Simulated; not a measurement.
# H₂S (singlet): correlated methods under varied settings at distance S1–H3 = 2.981 Å

Aim: run H₂S (singlet) at one geometry under a spread of methods and options, and see what each costs and gives.

Computed with an electronic-structure code, Gaussian basis. Level: the settings change from run to run.

14 further runs of the same task are left out: 9 that didn't finish, 5 set aside as unsound or not needed. Runs told in other sessions of the task aren't counted.

## (1) The system

The geometry derives from a PBE0/def2-TZVP stationary point (not a proven minimum). One bond is set to the value named and the two fragments are kept rigid.

3 atoms, charge 0, spin multiplicity 1.

Atoms are counted from 1 here; the program's logs count them from 0.

Bond lengths: S1–H2 1.341 Å.

## (2) MRCISD+Q(4,2)/6-31G

Contents of in.yaml:

```yaml
crystal:
  periodic: [false, false, false]
  atoms:
    - {symbol: S, position_ang: [0.000000, -0.088557, -0.034974]}
    - {symbol: H, position_ang: [0.000000, 0.840594, -1.002176]}
    - {symbol: H, position_ang: [0.000000, 1.976608, 2.114783]}
basis:
  gaussian: {orbitals: 6-31G}
correlation: {method: fic_mrcisd_q, electrons: outside_noble_gas, active_space: {window: {electrons: 4, orbitals: 2}}}
accuracy: high
```

On the command line:

```sh
dft run in.yaml --threads 1 --pin off --events-out ev --progress --plain --max-ram 2393MiB
```

Output, cut to the lines that bear on the results:

```text
Functional definition: HF
  name "HF"
  cite "Fock, Z. Phys. 61, 126 (1930) doi:10.1007/BF01340294"
  parent pbe
[...]
338 factors; integrals over basis functions are off by at most 3.3e-9 eV
[...]
mean field -10841.67095508 eV, -398.4240588505 hartree, gradient 3.8e-8 eV, S^2 0.000000; 0 other end points of the search recorded, 0 dependent functions left out; unrestricted orbitals would lower it
reference -10841.67095508 eV, -398.4240588505 hartree; 9, 9 occupied and 8, 8 virtual orbitals, 338 factors
state -10841.67095508 eV, -398.4240588505 hartree
contracted CI cycle   1: correlation 0.00000000 eV, 0.0000000000 hartree, residual 1.01e1 eV
contracted CI cycle   2: correlation -3.12323358 eV, -0.1147767172 hartree, residual 3.86e0 eV
contracted CI cycle   3: correlation -3.98652032 eV, -0.1465019196 hartree, residual 1.99e0 eV
contracted CI cycle   4: correlation -4.10272707 eV, -0.1507724390 hartree, residual 6.58e-1 eV
contracted CI cycle   5: correlation -4.11328619 eV, -0.1511604795 hartree, residual 1.97e-1 eV
contracted CI cycle   6: correlation -4.11449205 eV, -0.1512047938 hartree, residual 7.92e-2 eV
contracted CI cycle   7: correlation -4.11476792 eV, -0.1512149319 hartree, residual 4.84e-2 eV
contracted CI cycle   8: correlation -4.11482557 eV, -0.1512170506 hartree, residual 1.49e-2 eV
contracted CI cycle   9: correlation -4.11483170 eV, -0.1512172757 hartree, residual 4.16e-3 eV
contracted CI cycle  10: correlation -4.11483222 eV, -0.1512172951 hartree, residual 1.46e-3 eV
contracted CI cycle  11: correlation -4.11483228 eV, -0.1512172972 hartree, residual 4.94e-4 eV
contracted CI cycle  12: correlation -4.11483229 eV, -0.1512172974 hartree, residual 2.09e-4 eV
contracted CI cycle  13: correlation -4.11483229 eV, -0.1512172975 hartree, residual 8.40e-5 eV
contracted CI cycle  14: correlation -4.11483229 eV, -0.1512172975 hartree, residual 2.63e-5 eV
contracted CI cycle  15: correlation -4.11483229 eV, -0.1512172975 hartree, residual 7.52e-6 eV
contracted CI cycle  16: correlation -4.11483229 eV, -0.1512172975 hartree, residual 3.25e-6 eV
contracted CI cycle  17: correlation -4.11483229 eV, -0.1512172975 hartree, residual 1.15e-6 eV
state -10841.67095508 eV, -398.4240588505 hartree; corrected -10847.45597304 eV, -398.6366543395 hartree
WARN: 2 active orbitals are nearly empty or full. The corrections depend on them more than the energy does, and are more stable in an active space without them
Total energy: -10847.45597304 eV, -398.6366543395 hartree
```

It took 0.39 s on 1 thread of Arm Neoverse V1, shared host.

From the report: 1 determinant; active occupations 2.00, 2.00. The report marks this result as in doubt.

## (3) NEVPT2(6,6)/cc-pVDZ

Contents of in.yaml:

```yaml
crystal:
  periodic: [false, false, false]
  atoms:
    - {symbol: S, position_ang: [0.000000, -0.088557, -0.034974]}
    - {symbol: H, position_ang: [0.000000, 0.840594, -1.002176]}
    - {symbol: H, position_ang: [0.000000, 1.976608, 2.114783]}
basis:
  gaussian: {orbitals: cc-pVDZ}
correlation: {method: sc_nevpt2, electrons: outside_noble_gas, active_space: {window: {electrons: 6, orbitals: 6}}}
accuracy: high
```

Same command.

Output, cut to the lines that bear on the results:

```text
Functional definition: HF
  name "HF"
  cite "Fock, Z. Phys. 61, 126 (1930) doi:10.1007/BF01340294"
  parent pbe
[...]
515 factors; integrals over basis functions are off by at most 3.1e-9 eV
[...]
mean field -10842.99516732 eV, -398.4727227529 hartree, gradient 3.5e-8 eV, S^2 0.000000; 0 other end points of the search recorded, 0 dependent functions left out; unrestricted orbitals would lower it
reference -10842.99516732 eV, -398.4727227529 hartree; 9, 9 occupied and 19, 19 virtual orbitals, 515 factors
state -10847.00452409 eV, -398.6200638964 hartree
state -10847.00452409 eV, -398.6200638964 hartree; corrected -10849.48133456 eV, -398.7110850025 hartree
state -10846.95011732 eV, -398.6180644846 hartree
state -10846.95011732 eV, -398.6180644846 hartree; corrected -10849.44465811 eV, -398.7097371678 hartree
state -10847.00452409 eV, -398.6200638964 hartree; corrected -10849.48133456 eV, -398.7110850025 hartree
the orbitals are reached from a further start. From the first start the search ends at -10846.95004807 eV, -398.6180619397 hartree
Total energy: -10849.48133456 eV, -398.7110850025 hartree
```

Wall time 1.6 s (1 thread of Arm Neoverse V1, shared host).

From the report: 400 determinants; active occupations 1.99, 1.97, 1.34, 0.66, 0.03, 0.01.

## (4) MP2 on UHF/6-31G

Contents of in.yaml:

```yaml
crystal:
  periodic: [false, false, false]
  atoms:
    - {symbol: S, position_ang: [0.000000, -0.088557, -0.034974]}
    - {symbol: H, position_ang: [0.000000, 0.840594, -1.002176]}
    - {symbol: H, position_ang: [0.000000, 1.976608, 2.114783]}
basis:
  gaussian: {orbitals: 6-31G}
magnetization: {spin_polarized: true, initial_magnetization: 0}
correlation: {method: mp2, electrons: valence}
```

Launched as before.

Output, cut to the lines that bear on the results:

```text
Functional definition: HF
  name "HF"
  cite "Fock, Z. Phys. 61, 126 (1930) doi:10.1007/BF01340294"
  parent pbe
[...]
206 factors; integrals over basis functions are off by at most 2.9e-4 eV
[...]
mean field -10844.80939134 eV, -398.5393942561 hartree, gradient 3.3e-6 eV, S^2 0.974149; 13 other end points of the search recorded, 0 dependent functions left out
5 core orbitals not correlated: weight in the atoms' cores, before any rotation towards them, 1.000 or more for the frozen orbitals, at most 0.000 for the correlated occupied ones
reference -10844.80939134 eV, -398.5393942561 hartree; 4, 4 occupied and 8, 8 virtual orbitals, 206 factors
second order -1.04514379 eV of doubles, -0.00000000 eV of singles
Total energy: -10845.85453513 eV, -398.5778025818 hartree
```

It took 0.24 s on 1 thread of Arm Neoverse V1, shared host.

From the report: ⟨S²⟩ of the determinant 0.974 (pure singlet: 0.00). The determinant of MP2 (⟨S²⟩ 0.97) is far from a pure spin state, so its energy mixes those of several spin states; that is harmless only where they are near-degenerate.

## (5) CASCI(6,4)/def2-SVP

Contents of in.yaml:

```yaml
crystal:
  periodic: [false, false, false]
  atoms:
    - {symbol: S, position_ang: [0.000000, -0.088557, -0.034974]}
    - {symbol: H, position_ang: [0.000000, 0.840594, -1.002176]}
    - {symbol: H, position_ang: [0.000000, 1.976608, 2.114783]}
basis:
  gaussian: {orbitals: def2-SVP, fitting: {mean_field: def2-universal-jkfit}}
correlation: {active_space: {window: {electrons: 6, orbitals: 4}, fixed_orbitals: true}}
```

The command is unchanged.

Output:

```text
Functional definition: HF
  name "HF"
  cite "Fock, Z. Phys. 61, 126 (1930) doi:10.1007/BF01340294"
  parent pbe
  exchange = exact_x
  correlation = 0
164 factors; integrals over basis functions are off by at most 6.4e-1 eV
mean field evaluation 1: about -10836.0919 eV, gradient 1.9e1 eV
mean field evaluation 2: about -10836.5340 eV, gradient 2.6e1 eV
mean field evaluation 4: about -10839.4649 eV, gradient 1.2e0 eV
mean field evaluation 8: about -10839.4707 eV, gradient 2.7e-6 eV
mean field -10839.47070692 eV, -398.3432012222 hartree, gradient 2.7e-6 eV, S^2 0.000000; 0 other end points of the search recorded, 0 dependent functions left out
reference -10839.47070692 eV, -398.3432012222 hartree; 9, 9 occupied and 19, 19 virtual orbitals, 164 factors
state -10842.30793637 eV, -398.4474674812 hartree
Total energy: -10842.30793637 eV, -398.4474674812 hartree
```

Run time: 0.09 s. Hardware: 1 thread of Arm Neoverse V1, shared host.

From the report: 10 determinants; active occupations 2.00, 2.00, 1.39, 0.62.

## (6) CCSDT(Q)/6-31G

Contents of in.yaml:

```yaml
crystal:
  periodic: [false, false, false]
  atoms:
    - {symbol: S, position_ang: [0.000000, -0.088557, -0.034974]}
    - {symbol: H, position_ang: [0.000000, 0.840594, -1.002176]}
    - {symbol: H, position_ang: [0.000000, 1.976608, 2.114783]}
basis:
  gaussian: {orbitals: 6-31G}
magnetization: {spin_polarized: false}
hamiltonian: {xc: {name: PBE0}}
correlation: {method: ccsdt_q, electrons: outside_noble_gas}
scf: {lower_state_search: off}
output: {forces: true}
```

Launched as before.

Output, cut to the lines that bear on the results:

```text
Functional definition: PBE0
  name "PBE0"
  cite "Adamo & Barone, J. Chem. Phys. 110, 6158 (1999) doi:10.1063/1.478522"
  cite "Perdew, Burke & Ernzerhof, Phys. Rev. Lett. 77, 3865 (1996) doi:10.1103/PhysRevLett.77.3865"
  parent pbe
[...]
328 factors; integrals over basis functions are off by at most 6.0e-8 eV
[...]
mean field -10857.90791620 eV, -399.0207561660 hartree, gradient 3.7e-6 eV, S^2 0.000000; 0 other end points of the search recorded, 0 dependent functions left out; unrestricted orbitals would lower it
5 core orbitals not correlated: weight in the atoms' cores, before any rotation towards them, 1.000 or more for the frozen orbitals, at most 0.000 for the correlated occupied ones
reference -10841.49647842 eV, -398.4176469515 hartree; 4, 4 occupied and 8, 8 virtual orbitals, 328 factors
second order -3.22117448 eV of doubles, -0.12497846 eV of singles
cycle   1  -3.01626865 eV  change   -8.7e-1 eV  update   1.3e-1
[...]
cycle  22  -4.75534245 eV  change    1.7e-7 eV  update   4.0e-8
perturbative correction -0.01148489 eV, -0.0004220619 hartree
WARN: these amplitudes may be one of several solutions (largest doubles amplitude 0.68, level shift 6.97 eV)
[...]
Total energy: -10846.26330576 eV, -398.5928246252 hartree
Atom 0 at     0.000000    -0.088557    -0.034974 Å, force     0.000000    -0.633721     1.259192 eV/Å
Atom 1 at     0.000000     0.840594    -1.002176 Å, force    -0.000000     0.935232    -0.922264 eV/Å
Atom 2 at     0.000000     1.976608     2.114783 Å, force     0.000000    -0.301511    -0.336928 eV/Å
Dipole moment:    -0.000000     0.196405    -0.184844 e Å
Checks for a lower state left out: starts, cluster_reference, orbital_swaps, neighbouring_geometries, increment
```

Wall time 2.1 s (1 thread of Arm Neoverse V1, shared host).

From the report: correlation -4.7668 eV; T1 0.021; largest double amplitude 0.68. The orbitals are Kohn-Sham ones, so correlation energy and T1 don't compare with those on Hartree-Fock orbitals. The report flags that the cluster equations may have other roots.

## (7) CCSD(T)/cc-pVDZ

Contents of in.yaml:

```yaml
crystal:
  periodic: [false, false, false]
  atoms:
    - {symbol: S, position_ang: [0.000000, -0.088557, -0.034974]}
    - {symbol: H, position_ang: [0.000000, 0.840594, -1.002176]}
    - {symbol: H, position_ang: [0.000000, 1.976608, 2.114783]}
basis:
  gaussian: {orbitals: cc-pVDZ}
magnetization: {spin_polarized: true, initial_magnetization: 0}
hamiltonian: {xc: {name: B3LYP}}
correlation: {method: ccsd_t, electrons: outside_noble_gas, diis_vectors: 12}
scf: {lower_state_search: off}
output: {forces: true}
```

The command is unchanged.

Output, cut to the lines that bear on the results:

```text
Functional definition: B3LYP
  name "B3LYP"
  cite "Stephens, Devlin, Chabalowski & Frisch, J. Phys. Chem. 98, 11623 (1994) doi:10.1021/j100096a001"
  cite "Becke, Phys. Rev. A 38, 3098 (1988) doi:10.1103/PhysRevA.38.3098"
  cite "Lee, Yang & Parr, Phys. Rev. B 37, 785 (1988) doi:10.1103/PhysRevB.37.785"
  cite "Vosko, Wilk & Nusair, Can. J. Phys. 58, 1200 (1980) doi:10.1139/p80-159"
[...]
283 factors; integrals over basis functions are off by at most 6.4e-4 eV
[...]
mean field -10864.66447427 eV, -399.2690550954 hartree, gradient 4.1e-6 eV, S^2 0.893379; 2 other end points of the search recorded, 0 dependent functions left out
5 core orbitals not correlated: weight in the atoms' cores, before any rotation towards them, 1.000 or more for the frozen orbitals, at most 0.000 for the correlated occupied ones
reference -10845.90013152 eV, -398.5794782181 hartree; 4, 4 occupied and 19, 19 virtual orbitals, 283 factors
second order -3.20341177 eV of doubles, -0.14729821 eV of singles
cycle   1  -3.73425820 eV  change   -3.9e-1 eV  update   4.1e-2
[...]
cycle  20  -3.87706404 eV  change   -2.2e-8 eV  update   3.0e-8
perturbative correction -0.07533678 eV, -0.0027685758 hartree
[...]
Total energy: -10849.85253235 eV, -398.7247262696 hartree
Atom 0 at     0.000000    -0.088557    -0.034974 Å, force    -0.000000    -0.184245     0.535360 eV/Å
Atom 1 at     0.000000     0.840594    -1.002176 Å, force    -0.000000     0.358974    -0.336950 eV/Å
Atom 2 at     0.000000     1.976608     2.114783 Å, force     0.000000    -0.174729    -0.198410 eV/Å
Dipole moment:     0.000000     0.135067    -0.140621 e Å
Checks for a lower state left out: starts, cluster_reference, orbital_swaps, neighbouring_geometries, increment
```

Wall time 2.9 s (1 thread of Arm Neoverse V1, shared host).

From the report: ⟨S²⟩ of the determinant 0.893 (pure singlet: 0.00); correlation -3.9524 eV; T1 0.020; largest double amplitude 0.09. The determinant of CCSD(T) (⟨S²⟩ 0.89) is far from a pure spin state, so its energy mixes those of several spin states; high orders of coupled cluster remove much of that, low ones don't. The orbitals are Kohn-Sham ones, so correlation energy and T1 don't compare with those on Hartree-Fock orbitals.

## (8) The runs in one table

Where basis and cores are those of an earlier FCI/6-31G run (-10846.2889 eV), and the records show the same count of frozen orbitals and kind of state, the miss against it is given; a blank cell means that this couldn't be shown. † marks a result that the program doubts.

```
                              level         correlated  functions  energy (eV)  from FCI (meV)    time
              MRCISD+Q(4,2)/6-31G †  outside noble gas         17  -10847.4560         -1167.1  0.39 s
                NEVPT2(6,6)/cc-pVDZ  outside noble gas         28  -10849.4813                   1.6 s
                   MP2 on UHF/6-31G            valence         17  -10845.8545           434.3  0.24 s
                CASCI(6,4)/def2-SVP                            28  -10842.3079                  0.09 s
CCSDT(Q)/6-31G (on PBE0 orbitals) †  outside noble gas         17  -10846.2633            25.6   2.1 s
CCSD(T)/cc-pVDZ (on B3LYP orbitals)  outside noble gas         28  -10849.8525                   2.9 s
```

## (9) What came out

| quantity | value |
| --- | --- |
| runs | 6 |
| quickest | CASCI(6,4)/def2-SVP, 0.09 s |
| slowest | CCSD(T)/cc-pVDZ (on B3LYP orbitals), 2.9 s |

What this shows: Total energies in different bases, with other cores or another treatment of relativity can't be set against each other. CCSD(T)/cc-pVDZ (on B3LYP orbitals) took 32 times as long as CASCI(6,4)/def2-SVP; the jobs differ in more than the method. Among the correlated runs with a miss given, it spans -1167 to +434 meV. Cores frozen from Kohn-Sham orbitals shift the total energy.
